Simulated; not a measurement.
# CHBN+ (triplet): one geometry, many settings

What do other methods and options give for CHBN+ (triplet) at this geometry, and how long do they take?

Program: an electronic-structure code, Gaussian basis. Level of theory: the settings change from run to run. These are calculated values, not measurements.

19 further runs of the same task are left out: 7 that didn't finish, 12 set aside as unsound or not needed.

**1. The system**

The geometry is a PBE0/def2-TZVP stationary point (not a proven minimum) of the parent state, kept for this charge and spin.

4 atoms, charge 1, spin multiplicity 3.

Atoms are counted from 1 here; the program's logs count them from 0.

Bond lengths: B1–N2 1.277 Å, B1–H4 1.169 Å, N2–C3 1.253 Å. Angles: N2–B1–H4 180.0°, B1–N2–C3 180.0°.

**2. CCSD(T)/6-31G**

in.yaml reads:

```yaml
crystal:
  periodic: [false, false, false]
  atoms:
    - {symbol: B, position_ang: [0.000000, 0.000000, 0.659600]}
    - {symbol: N, position_ang: [0.000000, 0.000000, -0.617700]}
    - {symbol: C, position_ang: [0.000000, 0.000000, -1.870800]}
    - {symbol: H, position_ang: [0.000000, 0.000000, 1.828900]}
basis:
  gaussian: {orbitals: 6-31G}
total_charge: 1
magnetization: {spin_polarized: false, initial_magnetization: 2}
hamiltonian: {xc: {name: PBE0}}
correlation: {method: ccsd_t, electrons: outside_noble_gas, diis_vectors: 12}
scf: {lower_state_search: full}
```

Command:

```
dft run in.yaml --threads 1 --pin off --events-out ev --progress --plain --max-ram 2393MiB
```

The log of the run (excerpt; [...] marks lines left out):

```text
Functional definition: PBE0
  name "PBE0"
  cite "Adamo & Barone, J. Chem. Phys. 110, 6158 (1999) doi:10.1063/1.478522"
  cite "Perdew, Burke & Ernzerhof, Phys. Rev. Lett. 77, 3865 (1996) doi:10.1103/PhysRevLett.77.3865"
  parent pbe
[...]
417 factors; integrals over basis functions are off by at most 1.9e-4 eV
[...]
mean field -3199.77727534 eV, -117.5896459818 hartree, gradient 5.6e-6 eV, S^2 2.000000; 12 other end points of the search recorded, 0 dependent functions left out
[...]
3 core orbitals not correlated: weight in the atoms' cores, before any rotation towards them, 1.000 or more for the frozen orbitals, at most 0.000 for the correlated occupied ones
reference -3185.55679903 eV, -117.0670531163 hartree; 7, 5 occupied and 19, 21 virtual orbitals, 417 factors
second order -5.68409669 eV of doubles, -0.37971039 eV of singles
cycle   1  -5.78530389 eV  change    2.8e-1 eV  update   9.8e-2
[...]
cycle  12  -6.23632357 eV  change    7.9e-6 eV  update   1.3e-5
perturbative correction -0.28769208 eV, -0.0105724890 hartree
Total energy: -3192.08081468 eV, -117.3068062694 hartree
```

Run time: 15 s. Hardware: 1 thread of AMD EPYC, shared host.

From the report: correlation -6.5240 eV; T1 0.032; largest double amplitude 0.07. The orbitals are Kohn-Sham ones, so correlation energy and T1 don't compare with those on Hartree-Fock orbitals.

**3. HF/cc-pVDZ**

Edit in.yaml of step 2 so:

```diff
@@ -8,7 +8,6 @@
 basis:
-  gaussian: {orbitals: 6-31G}
+  gaussian: {orbitals: cc-pVDZ}
 total_charge: 1
 magnetization: {spin_polarized: false, initial_magnetization: 2}
-hamiltonian: {xc: {name: PBE0}}
-correlation: {method: ccsd_t, electrons: outside_noble_gas, diis_vectors: 12}
-scf: {lower_state_search: full}
+hamiltonian: {xc: hf}
+output: {forces: true, orbitals: {seedname: orbitals}}
```

Same command.

The log of the run (excerpt; [...] marks lines left out):

```text
Functional definition: HF
  name "HF"
  cite "Fock, Z. Phys. 61, 126 (1930) doi:10.1007/BF01340294"
  parent pbe
[...]
448 factors; integrals over basis functions are off by at most 1.3e-3 eV
[...]
mean field -3187.28082543 eV, -117.1304099181 hartree, gradient 2.7e-5 eV, S^2 2.000000; 0 other end points of the search recorded, 0 dependent functions left out
[...]
reference -3187.28082543 eV, -117.1304099181 hartree; 10, 8 occupied and 37, 39 virtual orbitals, 448 factors
Total energy: -3187.28082543 eV, -117.1304099181 hartree
Atom 0 at     0.000000     0.000000     0.659600 Å, force     0.000000    -0.000000     0.735339 eV/Å
Atom 1 at     0.000000     0.000000    -0.617700 Å, force    -0.000000     0.000000    -3.031293 eV/Å
Atom 2 at     0.000000     0.000000    -1.870800 Å, force     0.000000    -0.000000     2.328059 eV/Å
Atom 3 at     0.000000     0.000000     1.828900 Å, force    -0.000000    -0.000000    -0.032105 eV/Å
Dipole moment:    -0.000000     0.000000     0.103608 e Å
```

Wall time 1.5 s (1 thread of AMD EPYC, shared host).

**4. MP2 on ROHF/def2-SVP**

Edit in.yaml of step 3 so:

```diff
@@ -8,6 +8,6 @@
 basis:
-  gaussian: {orbitals: cc-pVDZ}
+  gaussian: {orbitals: def2-SVP}
 total_charge: 1
 magnetization: {spin_polarized: false, initial_magnetization: 2}
-hamiltonian: {xc: hf}
-output: {forces: true, orbitals: {seedname: orbitals}}
+correlation: {method: mp2, electrons: outside_noble_gas}
+output: {forces: true}
```

The command is unchanged.

The log of the run (excerpt; [...] marks lines left out):

```text
Functional definition: HF
  name "HF"
  cite "Fock, Z. Phys. 61, 126 (1930) doi:10.1007/BF01340294"
  parent pbe
[...]
483 factors; integrals over basis functions are off by at most 1.2e-3 eV
[...]
mean field -3184.62875573 eV, -117.0329481540 hartree, gradient 2.7e-6 eV, S^2 2.000000; 6 other end points of the search recorded, 0 dependent functions left out
[...]
3 core orbitals not correlated: weight in the atoms' cores, before any rotation towards them, 1.000 or more for the frozen orbitals, at most 0.000 for the correlated occupied ones
reference -3184.62875573 eV, -117.0329481540 hartree; 7, 5 occupied and 37, 39 virtual orbitals, 483 factors
second order -7.63219404 eV of doubles, -0.10173035 eV of singles
[...]
Total energy: -3192.36268011 eV, -117.3171646331 hartree
Atom 0 at     0.000000     0.000000     0.659600 Å, force     0.000000    -0.000000     2.312211 eV/Å
Atom 1 at     0.000000     0.000000    -0.617700 Å, force    -0.000000     0.000000    -4.755370 eV/Å
Atom 2 at     0.000000     0.000000    -1.870800 Å, force    -0.000000    -0.000000     2.191036 eV/Å
Atom 3 at     0.000000     0.000000     1.828900 Å, force     0.000000    -0.000000     0.252122 eV/Å
Dipole moment:    -0.000000    -0.000000     0.094256 e Å
```

Wall time 5.5 s (1 thread of AMD EPYC, shared host).

**5. CCSDT(Q)/B on ROHF/STO-3G**

Edit in.yaml of step 4 so:

```diff
@@ -8,6 +8,5 @@
 basis:
-  gaussian: {orbitals: def2-SVP}
+  gaussian: {orbitals: STO-3G}
 total_charge: 1
 magnetization: {spin_polarized: false, initial_magnetization: 2}
-correlation: {method: mp2, electrons: outside_noble_gas}
-output: {forces: true}
+correlation: {method: ccsdt_q_b, electrons: valence}
```

The command is unchanged.

The log of the run (excerpt; [...] marks lines left out):

```text
Functional definition: HF
  name "HF"
  cite "Fock, Z. Phys. 61, 126 (1930) doi:10.1007/BF01340294"
  parent pbe
[...]
268 factors; integrals over basis functions are off by at most 4.0e-8 eV
[...]
mean field -3147.83932212 eV, -115.6809614057 hartree, gradient 2.5e-6 eV, S^2 2.000000; 7 other end points of the search recorded, 0 dependent functions left out
[...]
determinant -3147.83932212 eV, -115.6809614057 hartree, with singles and doubles -3152.25621491 eV, -115.8432792219 hartree
determinant -3145.00046706 eV, -115.5766354065 hartree, with singles and doubles -3148.50689507 eV, -115.7054942591 hartree
determinant -3144.67191754 eV, -115.5645614346 hartree, with singles and doubles -3148.43729568 eV, -115.7029365290 hartree
3 core orbitals not correlated: weight in the atoms' cores, before any rotation towards them, 1.000 or more for the frozen orbitals, at most 0.000 for the correlated occupied ones
reference -3147.83932212 eV, -115.6809614057 hartree; 7, 5 occupied and 6, 8 virtual orbitals, 268 factors
second order -3.42623705 eV of doubles, -0.07024611 eV of singles
cycle   1  -3.81756307 eV  change   -3.2e-1 eV  update   1.2e-1
[...]
cycle  20  -4.65396008 eV  change   -2.3e-8 eV  update   3.8e-7
perturbative correction -0.00345390 eV, -0.0001269283 hartree
Total energy: -3152.49673610 eV, -115.8521182125 hartree
```

Wall time 13 s (1 thread of AMD EPYC, shared host).

From the report: correlation -4.6574 eV; T1 0.050; largest double amplitude 0.11.

**6. BCCD on UHF/cc-pVDZ**

Edit in.yaml of step 5 so:

```diff
@@ -8,5 +8,6 @@
 basis:
-  gaussian: {orbitals: STO-3G}
+  gaussian: {orbitals: cc-pVDZ}
 total_charge: 1
-magnetization: {spin_polarized: false, initial_magnetization: 2}
-correlation: {method: ccsdt_q_b, electrons: valence}
+magnetization: {spin_polarized: true, initial_magnetization: 2}
+correlation: {method: bccd, electrons: valence}
+accuracy: high
```

Same command.

The log of the run (excerpt; [...] marks lines left out):

```text
Functional definition: HF
  name "HF"
  cite "Fock, Z. Phys. 61, 126 (1930) doi:10.1007/BF01340294"
  parent pbe
[...]
929 factors; integrals over basis functions are off by at most 3.1e-9 eV
[...]
mean field -3187.62104931 eV, -117.1429129149 hartree, gradient 1.9e-8 eV, S^2 2.179527; 5 other end points of the search recorded, 0 dependent functions left out
determinant -3187.62104931 eV, -117.1429129149 hartree, with singles and doubles -3195.74517626 eV, -117.4414690737 hartree
determinant -3185.27563166 eV, -117.0567204062 hartree, with singles and doubles -3193.18374870 eV, -117.3473383469 hartree
determinant -3184.96433678 eV, -117.0452805303 hartree, with singles and doubles -3192.94183656 eV, -117.3384482398 hartree
3 core orbitals not correlated: weight in the atoms' cores, before any rotation towards them, 1.000 or more for the frozen orbitals, at most 0.000 for the correlated occupied ones
reference -3187.62104931 eV, -117.1429129149 hartree; 7, 5 occupied and 37, 39 virtual orbitals, 929 factors
second order -7.31846032 eV of doubles, -0.00000000 eV of singles
cycle   1  -8.08562878 eV  change    3.8e-2 eV  update   1.5e-2
[...]
cycle  25  -8.09573902 eV  change  -1.1e-10 eV  update  4.4e-10
Total energy: -3195.71678833 eV, -117.4404258366 hartree
```

Wall time 21 s (1 thread of AMD EPYC, shared host).

From the report: ⟨S²⟩ of the determinant 2.180 (pure triplet: 2.00); correlation -8.0957 eV; largest double amplitude 0.06.

**7. The runs in one table**

Where basis and cores are those of an earlier UCCSDT(Q)/cc-pVDZ run (-3196.1616 eV), and the state is the same kind, the miss against it is given.

```
                           level         correlated  functions  energy (eV)  from UCCSDT(Q) (meV)   time
CCSD(T)/6-31G (on PBE0 orbitals)  outside noble gas         29   -3192.0808                         15 s
                      HF/cc-pVDZ                            47   -3187.2808                8880.7  1.5 s
            MP2 on ROHF/def2-SVP  outside noble gas         47   -3192.3627                        5.5 s
       CCSDT(Q)/B on ROHF/STO-3G            valence         16   -3152.4967                         13 s
             BCCD on UHF/cc-pVDZ            valence         47   -3195.7168                 444.8   21 s
```

**8. Results**

| quantity | value |
| --- | --- |
| runs | 5 |
| quickest | HF/cc-pVDZ, 1.5 s |
| slowest | BCCD on UHF/cc-pVDZ, 21 s |

Total energies in different bases, with other cores or another treatment of relativity can't be set against each other. BCCD on UHF/cc-pVDZ took 14 times as long as HF/cc-pVDZ; the jobs differ in more than the method. Hartree-Fock, CASSCF and CASCI lack dynamic correlation by design.
